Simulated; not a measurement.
# SiCF (doublet): PBE, r2SCAN, PBE0, B3LYP, wB97M-V, B2PLYP, RPA-PBE over vertical spin and charge gaps, cc-pVTZ, part 2 of 3

Gaussian basis; cc-pVTZ, all electrons in the functionals, frozen cores in the correlation of double hybrids and RPA. The steps go on from the part before.

### Step 15. B3LYP, charge 0, quartet

The input, in.yaml:

```yaml
crystal:
  periodic: [false, false, false]
  atoms:
    - {symbol: F, position_ang: [0.000000, 0.000000, -1.413044]}
    - {symbol: C, position_ang: [0.000000, 0.000000, -0.136834]}
    - {symbol: Si, position_ang: [0.000000, 0.000000, 1.549877]}
basis:
  gaussian: {orbitals: cc-pVTZ}
magnetization: {spin_polarized: true, initial_magnetization: 3}
hamiltonian: {xc: {name: B3LYP}}
```

Started as:

```sh
> dft run in.yaml --threads 2 --pin off --events-out ev --progress --plain --max-ram 24576MiB --backend cuda --devices 0, --max-vram 18GiB
```

The log of the run, cut to the lines that bear on the results:

```text
Functional definition: B3LYP
  name "B3LYP"
  cite "Stephens, Devlin, Chabalowski & Frisch, J. Phys. Chem. 98, 11623 (1994) doi:10.1021/j100096a001"
  cite "Becke, Phys. Rev. A 38, 3098 (1988) doi:10.1103/PhysRevA.38.3098"
  cite "Lee, Yang & Parr, Phys. Rev. B 37, 785 (1988) doi:10.1103/PhysRevB.37.785"
  cite "Vosko, Wilk & Nusair, Can. J. Phys. 58, 1200 (1980) doi:10.1139/p80-159"
[...]
594 factors; their error is unknown
[...]
mean field -11626.44742551 eV, -427.2640621984 hartree, gradient 1.8e-5 eV, S^2 3.765816; 3 other end points of the search recorded, 0 dependent functions left out
reference -11626.44759087 eV, -427.2640682753 hartree; 16, 13 occupied and 78, 81 virtual orbitals, 594 factors
Total energy: -11626.44759087 eV, -427.2640682753 hartree
```

It took 4 s on 1 × H100 (card shared with other runs) with 2 threads of AMD EPYC 7R13, shared host; peak host memory 0.78 GiB.

From the report: ⟨S²⟩ of the determinant 3.766 (pure quartet: 3.75).

From charge 0, doublet: +66.9 kcal/mol.

### Step 16. B3LYP, charge 1, singlet

in.yaml, as its differences from that of step 15:

```diff
@@ -8,3 +8,4 @@
   gaussian: {orbitals: cc-pVTZ}
-magnetization: {spin_polarized: true, initial_magnetization: 3}
+total_charge: 1
+magnetization: {spin_polarized: true, initial_magnetization: 0}
 hamiltonian: {xc: {name: B3LYP}}
```

Started as:

```sh
> dft run in.yaml --threads 1 --pin off --events-out ev --progress --plain --max-ram 4096MiB --backend cpu
```

The log of the run, cut to the lines that bear on the results:

```text
Functional definition: B3LYP
  name "B3LYP"
  cite "Stephens, Devlin, Chabalowski & Frisch, J. Phys. Chem. 98, 11623 (1994) doi:10.1021/j100096a001"
  cite "Becke, Phys. Rev. A 38, 3098 (1988) doi:10.1103/PhysRevA.38.3098"
  cite "Lee, Yang & Parr, Phys. Rev. B 37, 785 (1988) doi:10.1103/PhysRevB.37.785"
  cite "Vosko, Wilk & Nusair, Can. J. Phys. 58, 1200 (1980) doi:10.1139/p80-159"
[...]
594 factors; their error is unknown
[...]
mean field -11620.31014228 eV, -427.0385211998 hartree, gradient 2.2e-5 eV, S^2 1.004476; 5 other end points of the search recorded, 0 dependent functions left out
reference -11620.31031047 eV, -427.0385273804 hartree; 14, 14 occupied and 80, 80 virtual orbitals, 594 factors
Total energy: -11620.31031047 eV, -427.0385273804 hartree
```

It took 7 s on 1 thread of AMD EPYC 7R13, shared host.

From the report: ⟨S²⟩ of the determinant 1.004 (pure singlet: 0.00). The determinant is far from a pure spin state, so its energy mixes those of several spin states (harmless only where they are near-degenerate, as at dissociation).

From charge 0, doublet: +208.4 kcal/mol.

### Step 17. B3LYP, charge 1, triplet

in.yaml, as its differences from that of step 16:

```diff
@@ -9,3 +9,3 @@
 total_charge: 1
-magnetization: {spin_polarized: true, initial_magnetization: 0}
+magnetization: {spin_polarized: true, initial_magnetization: 2}
 hamiltonian: {xc: {name: B3LYP}}
```

Started as:

```sh
> dft run in.yaml --threads 2 --pin off --events-out ev --progress --plain --max-ram 24576MiB --backend cuda --devices 0, --max-vram 18GiB
```

The log of the run, cut to the lines that bear on the results:

```text
Functional definition: B3LYP
  name "B3LYP"
  cite "Stephens, Devlin, Chabalowski & Frisch, J. Phys. Chem. 98, 11623 (1994) doi:10.1021/j100096a001"
  cite "Becke, Phys. Rev. A 38, 3098 (1988) doi:10.1103/PhysRevA.38.3098"
  cite "Lee, Yang & Parr, Phys. Rev. B 37, 785 (1988) doi:10.1103/PhysRevB.37.785"
  cite "Vosko, Wilk & Nusair, Can. J. Phys. 58, 1200 (1980) doi:10.1139/p80-159"
[...]
594 factors; their error is unknown
[...]
mean field -11620.57504206 eV, -427.0482560872 hartree, gradient 7.3e-5 eV, S^2 2.008261; 2 other end points of the search recorded, 0 dependent functions left out
reference -11620.57521091 eV, -427.0482622920 hartree; 15, 13 occupied and 79, 81 virtual orbitals, 594 factors
Total energy: -11620.57521091 eV, -427.0482622920 hartree
```

It took 7.5 s on 1 × H100 (card shared with other runs) with 2 threads of AMD EPYC 7R13, shared host; peak host memory 0.78 GiB.

From the report: ⟨S²⟩ of the determinant 2.008 (pure triplet: 2.00).

From charge 0, doublet: +202.3 kcal/mol.

### Step 18. wB97M-V, charge 0, doublet

in.yaml, as its differences from that of step 17:

```diff
@@ -8,4 +8,4 @@
   gaussian: {orbitals: cc-pVTZ}
-total_charge: 1
-magnetization: {spin_polarized: true, initial_magnetization: 2}
-hamiltonian: {xc: {name: B3LYP}}
+magnetization: {spin_polarized: true, initial_magnetization: 1}
+hamiltonian: {xc: {name: wB97M-V}}
+output: {forces: true, orbitals: {seedname: orbitals}}
```

Launched as before.

The log of the run:

```text
Functional definition: wB97M-V
  name "wB97M-V"
  cite "Mardirossian & Head-Gordon, J. Chem. Phys. 144, 214110 (2016) doi:10.1063/1.4952647"
  cite "Becke, J. Chem. Phys. 107, 8554 (1997) doi:10.1063/1.475007"
  cite "Vydrov & Van Voorhis, J. Chem. Phys. 133, 244103 (2010) doi:10.1063/1.3521275"
  # Of w^i u^j: cxij and so on, Table III.
  parameter omega = 0.3/bohr
  parameter cx = 0.15
  parameter cx01 = 1.007
  parameter cx10 = 0.259
  parameter css00 = 0.443
  parameter css04 = -1.437
  parameter css10 = -4.535
  parameter css20 = -3.390
  parameter css43 = 4.278
  parameter cos00 = 1.000
  parameter cos10 = 1.358
  parameter cos20 = 2.924
  parameter cos21 = -8.812
  parameter cos60 = -1.390
  parameter cos61 = 9.142
  parameter b = 6.0
  parameter c = 0.01
  gx(w, u) = 1 - cx + cx01*u + cx10*w
  gss(w, u) = css00 + css04*u^4 + css10*w + css20*w^2 + css43*w^4*u^3
  gos(w, u) = cos00 + cos10*w + (cos20 + cos21*u)*w^2 + (cos60 + cos61*u)*w^6
  exchange = spin_sum(e_x_unif_sr(omega)*gx(b97_w, b97_u_x)) + cx*exact_x_sr(omega) + exact_x_lr(omega)
  correlation = spin_sum(e_c_pw_mod_same_spin*gss(b97_w, b97_u_same))
      + integral(e_c_pw_mod_opposite_spin*gos(b97_w_opposite, b97_u_opposite)) + vv10(b, c)
594 factors; their error is unknown
118 factors; integrals over basis functions are off by at most 1.3e-4 eV
mean field evaluation 1: about -11626.3375 eV, gradient 1.5e1 eV
mean field evaluation 2: about -11626.5221 eV, gradient 1.3e1 eV
mean field evaluation 4: about -11627.3791 eV, gradient 4.4e-1 eV
mean field evaluation 8: about -11627.3843 eV, gradient 5.5e-2 eV
mean field evaluation 16: about -11627.3906 eV, gradient 1.7e-3 eV
mean field -11627.39059890 eV, -427.2987231813 hartree, gradient 2.5e-5 eV, S^2 0.754466; 0 other end points of the search recorded, 0 dependent functions left out
the calculation of the forces begins
reference -11627.39062574 eV, -427.2987241676 hartree; 15, 14 occupied and 79, 80 virtual orbitals, 594 factors
Total energy: -11627.39062574 eV, -427.2987241676 hartree
Atom 0 at     0.000000     0.000000    -1.413044 Å, force     0.000000     0.000000    -0.331998 eV/Å
Atom 1 at     0.000000     0.000000    -0.136834 Å, force    -0.000000    -0.000000     0.322667 eV/Å
Atom 2 at     0.000000     0.000000     1.549877 Å, force     0.000000     0.000000     0.009330 eV/Å
Dipole moment:    -0.000000     0.000000     0.064939 e Å
```

It took 8 s on 1 × H100 (card shared with other runs) with 2 threads of AMD EPYC 7R13, shared host; peak host memory 0.84 GiB.

From the report: ⟨S²⟩ of the determinant 0.754 (pure doublet: 0.75).

### Step 19. wB97M-V, charge 0, quartet

in.yaml, as its differences from that of step 18:

```diff
@@ -8,3 +8,3 @@
   gaussian: {orbitals: cc-pVTZ}
-magnetization: {spin_polarized: true, initial_magnetization: 1}
+magnetization: {spin_polarized: true, initial_magnetization: 3}
 hamiltonian: {xc: {name: wB97M-V}}
```

The command is unchanged.

The log of the run:

```text
Functional definition: wB97M-V
  name "wB97M-V"
  cite "Mardirossian & Head-Gordon, J. Chem. Phys. 144, 214110 (2016) doi:10.1063/1.4952647"
  cite "Becke, J. Chem. Phys. 107, 8554 (1997) doi:10.1063/1.475007"
  cite "Vydrov & Van Voorhis, J. Chem. Phys. 133, 244103 (2010) doi:10.1063/1.3521275"
  # Of w^i u^j: cxij and so on, Table III.
  parameter omega = 0.3/bohr
  parameter cx = 0.15
  parameter cx01 = 1.007
  parameter cx10 = 0.259
  parameter css00 = 0.443
  parameter css04 = -1.437
  parameter css10 = -4.535
  parameter css20 = -3.390
  parameter css43 = 4.278
  parameter cos00 = 1.000
  parameter cos10 = 1.358
  parameter cos20 = 2.924
  parameter cos21 = -8.812
  parameter cos60 = -1.390
  parameter cos61 = 9.142
  parameter b = 6.0
  parameter c = 0.01
  gx(w, u) = 1 - cx + cx01*u + cx10*w
  gss(w, u) = css00 + css04*u^4 + css10*w + css20*w^2 + css43*w^4*u^3
  gos(w, u) = cos00 + cos10*w + (cos20 + cos21*u)*w^2 + (cos60 + cos61*u)*w^6
  exchange = spin_sum(e_x_unif_sr(omega)*gx(b97_w, b97_u_x)) + cx*exact_x_sr(omega) + exact_x_lr(omega)
  correlation = spin_sum(e_c_pw_mod_same_spin*gss(b97_w, b97_u_same))
      + integral(e_c_pw_mod_opposite_spin*gos(b97_w_opposite, b97_u_opposite)) + vv10(b, c)
594 factors; their error is unknown
118 factors; integrals over basis functions are off by at most 1.3e-4 eV
mean field evaluation 1: about -11623.7589 eV, gradient 1.0e1 eV
mean field evaluation 2: about -11624.2822 eV, gradient 4.1e0 eV
mean field evaluation 4: about -11624.3933 eV, gradient 1.1e0 eV
mean field evaluation 8: about -11624.4047 eV, gradient 2.0e-2 eV
mean field evaluation 16: about -11624.4111 eV, gradient 6.5e-5 eV
mean field -11624.41108082 eV, -427.1892279112 hartree, gradient 6.5e-5 eV, S^2 3.757824; 0 other end points of the search recorded, 0 dependent functions left out
the calculation of the forces begins
reference -11624.41110642 eV, -427.1892288522 hartree; 16, 13 occupied and 78, 81 virtual orbitals, 594 factors
Total energy: -11624.41110642 eV, -427.1892288522 hartree
Atom 0 at     0.000000     0.000000    -1.413044 Å, force     0.000000     0.000000    -0.336148 eV/Å
Atom 1 at     0.000000     0.000000    -0.136834 Å, force    -0.000000    -0.000000    -5.677209 eV/Å
Atom 2 at     0.000000     0.000000     1.549877 Å, force     0.000000     0.000000     6.013357 eV/Å
Dipole moment:    -0.000000     0.000000    -0.345294 e Å
```

It took 9 s on 1 × H100 (card shared with other runs) with 2 threads of AMD EPYC 7R13, shared host; peak host memory 0.84 GiB.

From the report: ⟨S²⟩ of the determinant 3.758 (pure quartet: 3.75).

From charge 0, doublet: +68.7 kcal/mol.

### Step 20. wB97M-V, charge 1, singlet

in.yaml, as its differences from that of step 19:

```diff
@@ -8,3 +8,4 @@
   gaussian: {orbitals: cc-pVTZ}
-magnetization: {spin_polarized: true, initial_magnetization: 3}
+total_charge: 1
+magnetization: {spin_polarized: true, initial_magnetization: 0}
 hamiltonian: {xc: {name: wB97M-V}}
```

Started as:

```sh
> dft run in.yaml --threads 1 --pin off --events-out ev --progress --plain --max-ram 4096MiB --backend cpu
```

The log of the run:

```text
Functional definition: wB97M-V
  name "wB97M-V"
  cite "Mardirossian & Head-Gordon, J. Chem. Phys. 144, 214110 (2016) doi:10.1063/1.4952647"
  cite "Becke, J. Chem. Phys. 107, 8554 (1997) doi:10.1063/1.475007"
  cite "Vydrov & Van Voorhis, J. Chem. Phys. 133, 244103 (2010) doi:10.1063/1.3521275"
  # Of w^i u^j: cxij and so on, Table III.
  parameter omega = 0.3/bohr
  parameter cx = 0.15
  parameter cx01 = 1.007
  parameter cx10 = 0.259
  parameter css00 = 0.443
  parameter css04 = -1.437
  parameter css10 = -4.535
  parameter css20 = -3.390
  parameter css43 = 4.278
  parameter cos00 = 1.000
  parameter cos10 = 1.358
  parameter cos20 = 2.924
  parameter cos21 = -8.812
  parameter cos60 = -1.390
  parameter cos61 = 9.142
  parameter b = 6.0
  parameter c = 0.01
  gx(w, u) = 1 - cx + cx01*u + cx10*w
  gss(w, u) = css00 + css04*u^4 + css10*w + css20*w^2 + css43*w^4*u^3
  gos(w, u) = cos00 + cos10*w + (cos20 + cos21*u)*w^2 + (cos60 + cos61*u)*w^6
  exchange = spin_sum(e_x_unif_sr(omega)*gx(b97_w, b97_u_x)) + cx*exact_x_sr(omega) + exact_x_lr(omega)
  correlation = spin_sum(e_c_pw_mod_same_spin*gss(b97_w, b97_u_same))
      + integral(e_c_pw_mod_opposite_spin*gos(b97_w_opposite, b97_u_opposite)) + vv10(b, c)
594 factors; their error is unknown
118 factors; integrals over basis functions are off by at most 1.3e-4 eV
mean field evaluation 1: about -11609.6749 eV, gradient 4.7e1 eV
mean field evaluation 2: about -11599.4528 eV, gradient 7.6e1 eV
mean field evaluation 4: about -11617.7186 eV, gradient 4.4e0 eV
mean field evaluation 8: about -11617.8033 eV, gradient 4.3e-2 eV
mean field evaluation 16: about -11617.8087 eV, gradient 2.5e-5 eV
mean field evaluation 32: about -11617.7842 eV, gradient 6.0e-1 eV
mean field -11618.38971961 eV, -426.9679469682 hartree, gradient 2.2e-5 eV, S^2 1.001990; 5 other end points of the search recorded, 0 dependent functions left out
the calculation of the forces begins
reference -11618.38974893 eV, -426.9679480457 hartree; 14, 14 occupied and 80, 80 virtual orbitals, 594 factors
Total energy: -11618.38974893 eV, -426.9679480457 hartree
Atom 0 at     0.000000     0.000000    -1.413044 Å, force     0.000000     0.000000     2.700984 eV/Å
Atom 1 at     0.000000     0.000000    -0.136834 Å, force    -0.000000    -0.000000    -6.183379 eV/Å
Atom 2 at     0.000000     0.000000     1.549877 Å, force     0.000000    -0.000000     3.482395 eV/Å
Dipole moment:    -0.000000     0.000000     0.528637 e Å
```

Run time: 17 s. Hardware: 1 thread of AMD EPYC 7R13, shared host; peak memory 0.28 GiB.

From the report: ⟨S²⟩ of the determinant 1.002 (pure singlet: 0.00). The determinant is far from a pure spin state, so its energy mixes those of several spin states (harmless only where they are near-degenerate, as at dissociation).

From charge 0, doublet: +207.6 kcal/mol.

### Step 21. wB97M-V, charge 1, triplet

in.yaml, as its differences from that of step 20:

```diff
@@ -9,4 +9,4 @@
 total_charge: 1
-magnetization: {spin_polarized: true, initial_magnetization: 0}
+magnetization: {spin_polarized: true, initial_magnetization: 2}
 hamiltonian: {xc: {name: wB97M-V}}
-output: {forces: true, orbitals: {seedname: orbitals}}
+output: {orbitals: {seedname: orbitals}}
```

Started as:

```sh
> dft run in.yaml --threads 2 --pin off --events-out ev --progress --plain --max-ram 24576MiB --backend cuda --devices 0, --max-vram 18GiB
```

The log of the run, cut to the lines that bear on the results:

```text
Functional definition: wB97M-V
  name "wB97M-V"
  cite "Mardirossian & Head-Gordon, J. Chem. Phys. 144, 214110 (2016) doi:10.1063/1.4952647"
  cite "Becke, J. Chem. Phys. 107, 8554 (1997) doi:10.1063/1.475007"
  cite "Vydrov & Van Voorhis, J. Chem. Phys. 133, 244103 (2010) doi:10.1063/1.3521275"
  # Of w^i u^j: cxij and so on, Table III.
[...]
  gx(w, u) = 1 - cx + cx01*u + cx10*w
[...]
      + integral(e_c_pw_mod_opposite_spin*gos(b97_w_opposite, b97_u_opposite)) + vv10(b, c)
594 factors; their error is unknown
118 factors; integrals over basis functions are off by at most 1.3e-4 eV
[...]
mean field -11618.81400540 eV, -426.9835391836 hartree, gradient 3.0e-5 eV, S^2 2.004884; 0 other end points of the search recorded, 0 dependent functions left out
reference -11618.81403454 eV, -426.9835402542 hartree; 15, 13 occupied and 79, 81 virtual orbitals, 594 factors
Total energy: -11618.81403454 eV, -426.9835402542 hartree
```

It took 9 s on 1 × H100 (card shared with other runs) with 2 threads of AMD EPYC 7R13, shared host; peak host memory 0.84 GiB.

From the report: ⟨S²⟩ of the determinant 2.005 (pure triplet: 2.00).

From charge 0, doublet: +197.8 kcal/mol.

### Step 22. B2PLYP, charge 0, doublet

The input, in.yaml:

```yaml
crystal:
  periodic: [false, false, false]
  atoms:
    - {symbol: F, position_ang: [0.000000, 0.000000, -1.413044]}
    - {symbol: C, position_ang: [0.000000, 0.000000, -0.136834]}
    - {symbol: Si, position_ang: [0.000000, 0.000000, 1.549877]}
basis:
  gaussian: {orbitals: cc-pVTZ}
magnetization: {spin_polarized: true, initial_magnetization: 1}
hamiltonian: {xc: {name: B2PLYP}}
correlation: {electrons: outside_noble_gas}
```

The command is unchanged.

The log of the run, cut to the lines that bear on the results:

```text
Functional definition: B2PLYP
  name "B2PLYP"
  cite "Grimme, J. Chem. Phys. 124, 034108 (2006) doi:10.1063/1.2148954"
  cite "Becke, Phys. Rev. A 38, 3098 (1988) doi:10.1103/PhysRevA.38.3098"
  cite "Lee, Yang & Parr, Phys. Rev. B 37, 785 (1988) doi:10.1103/PhysRevB.37.785"
[...]
586 factors; integrals over basis functions are off by at most 1.1e-3 eV
[...]
mean field -11618.96275008 eV, -426.9890054495 hartree, gradient 6.9e-6 eV, S^2 0.770939; 2 other end points of the search recorded, 0 dependent functions left out
7 core orbitals not correlated: weight in the atoms' cores, before any rotation towards them, 1.000 or more for the frozen orbitals, at most 0.000 for the correlated occupied ones
reference -11618.96285089 eV, -426.9890091544 hartree; 8, 7 occupied and 79, 80 virtual orbitals, 586 factors
second order -15.90500371 eV of doubles, -0.00000000 eV of singles
Total energy: -11623.25720189 eV, -427.1468236429 hartree
```

Run time: 4.4 s. Hardware: 1 × H100 (card shared with other runs) with 2 threads of AMD EPYC 7R13, shared host; peak host memory 0.77 GiB.

From the report: ⟨S²⟩ of the determinant 0.771 (pure doublet: 0.75).

### Step 23. B2PLYP, charge 0, quartet

in.yaml, as its differences from that of step 22:

```diff
@@ -8,3 +8,3 @@
   gaussian: {orbitals: cc-pVTZ}
-magnetization: {spin_polarized: true, initial_magnetization: 1}
+magnetization: {spin_polarized: true, initial_magnetization: 3}
 hamiltonian: {xc: {name: B2PLYP}}
```

Same command.

The log of the run, cut to the lines that bear on the results:

```text
Functional definition: B2PLYP
  name "B2PLYP"
  cite "Grimme, J. Chem. Phys. 124, 034108 (2006) doi:10.1063/1.2148954"
  cite "Becke, Phys. Rev. A 38, 3098 (1988) doi:10.1103/PhysRevA.38.3098"
  cite "Lee, Yang & Parr, Phys. Rev. B 37, 785 (1988) doi:10.1103/PhysRevB.37.785"
[...]
586 factors; integrals over basis functions are off by at most 1.1e-3 eV
[...]
mean field -11616.49485636 eV, -426.8983120284 hartree, gradient 1.1e-6 eV, S^2 3.779201; 2 other end points of the search recorded, 0 dependent functions left out
7 core orbitals not correlated: weight in the atoms' cores, before any rotation towards them, 1.000 or more for the frozen orbitals, at most 0.000 for the correlated occupied ones
reference -11616.49496132 eV, -426.8983158854 hartree; 9, 6 occupied and 78, 81 virtual orbitals, 586 factors
second order -14.05549574 eV of doubles, -0.00000000 eV of singles
Total energy: -11620.28994517 eV, -427.0377789696 hartree
```

Wall time 6.5 s (1 × H100 (card shared with other runs) with 2 threads of AMD EPYC 7R13, shared host); peak host memory 0.76 GiB.

From the report: ⟨S²⟩ of the determinant 3.779 (pure quartet: 3.75).

From charge 0, doublet: +68.4 kcal/mol.

### Step 24. B2PLYP, charge 1, singlet

in.yaml, as its differences from that of step 23:

```diff
@@ -8,3 +8,4 @@
   gaussian: {orbitals: cc-pVTZ}
-magnetization: {spin_polarized: true, initial_magnetization: 3}
+total_charge: 1
+magnetization: {spin_polarized: true, initial_magnetization: 0}
 hamiltonian: {xc: {name: B2PLYP}}
```

Started as:

```sh
> dft run in.yaml --threads 1 --pin off --events-out ev --progress --plain --max-ram 4096MiB --backend cpu
```

The log of the run, cut to the lines that bear on the results:

```text
Functional definition: B2PLYP
  name "B2PLYP"
  cite "Grimme, J. Chem. Phys. 124, 034108 (2006) doi:10.1063/1.2148954"
  cite "Becke, Phys. Rev. A 38, 3098 (1988) doi:10.1103/PhysRevA.38.3098"
  cite "Lee, Yang & Parr, Phys. Rev. B 37, 785 (1988) doi:10.1103/PhysRevB.37.785"
[...]
586 factors; integrals over basis functions are off by at most 1.1e-3 eV
[...]
mean field -11610.35617484 eV, -426.6727196434 hartree, gradient 1.2e-6 eV, S^2 1.007309; 9 other end points of the search recorded, 0 dependent functions left out
7 core orbitals not correlated: weight in the atoms' cores, before any rotation towards them, 1.000 or more for the frozen orbitals, at most 0.000 for the correlated occupied ones
reference -11610.35628167 eV, -426.6727235691 hartree; 7, 7 occupied and 80, 80 virtual orbitals, 586 factors
second order -14.36469032 eV of doubles, -0.00000000 eV of singles
Total energy: -11614.23474805 eV, -426.8152545799 hartree
```

It took 16 s on 1 thread of AMD EPYC 7R13, shared host.

From the report: ⟨S²⟩ of the determinant 1.007 (pure singlet: 0.00). The determinant is far from a pure spin state, so its energy mixes those of several spin states (harmless only where they are near-degenerate, as at dissociation).

From charge 0, doublet: +208.1 kcal/mol.

### Step 25. B2PLYP, charge 1, triplet

in.yaml, as its differences from that of step 24:

```diff
@@ -9,3 +9,3 @@
 total_charge: 1
-magnetization: {spin_polarized: true, initial_magnetization: 0}
+magnetization: {spin_polarized: true, initial_magnetization: 2}
 hamiltonian: {xc: {name: B2PLYP}}
```

Started as:

```sh
> dft run in.yaml --threads 2 --pin off --events-out ev --progress --plain --max-ram 24576MiB --backend cuda --devices 0, --max-vram 18GiB
```

The log of the run, cut to the lines that bear on the results:

```text
Functional definition: B2PLYP
  name "B2PLYP"
  cite "Grimme, J. Chem. Phys. 124, 034108 (2006) doi:10.1063/1.2148954"
  cite "Becke, Phys. Rev. A 38, 3098 (1988) doi:10.1103/PhysRevA.38.3098"
  cite "Lee, Yang & Parr, Phys. Rev. B 37, 785 (1988) doi:10.1103/PhysRevB.37.785"
[...]
586 factors; integrals over basis functions are off by at most 1.1e-3 eV
[...]
mean field -11610.68664131 eV, -426.6848640619 hartree, gradient 4.3e-6 eV, S^2 2.013010; 2 other end points of the search recorded, 0 dependent functions left out
7 core orbitals not correlated: weight in the atoms' cores, before any rotation towards them, 1.000 or more for the frozen orbitals, at most 0.000 for the correlated occupied ones
reference -11610.68674863 eV, -426.6848680058 hartree; 8, 6 occupied and 79, 81 virtual orbitals, 586 factors
second order -14.22233799 eV of doubles, -0.00000000 eV of singles
Total energy: -11614.52677988 eV, -426.8259865517 hartree
```

Run time: 15 s. Hardware: 1 × H100 (card shared with other runs) with 2 threads of AMD EPYC 7R13, shared host; peak host memory 0.77 GiB.

From the report: ⟨S²⟩ of the determinant 2.013 (pure triplet: 2.00).

From charge 0, doublet: +201.3 kcal/mol.

(Part 2 of 3 ends here.)
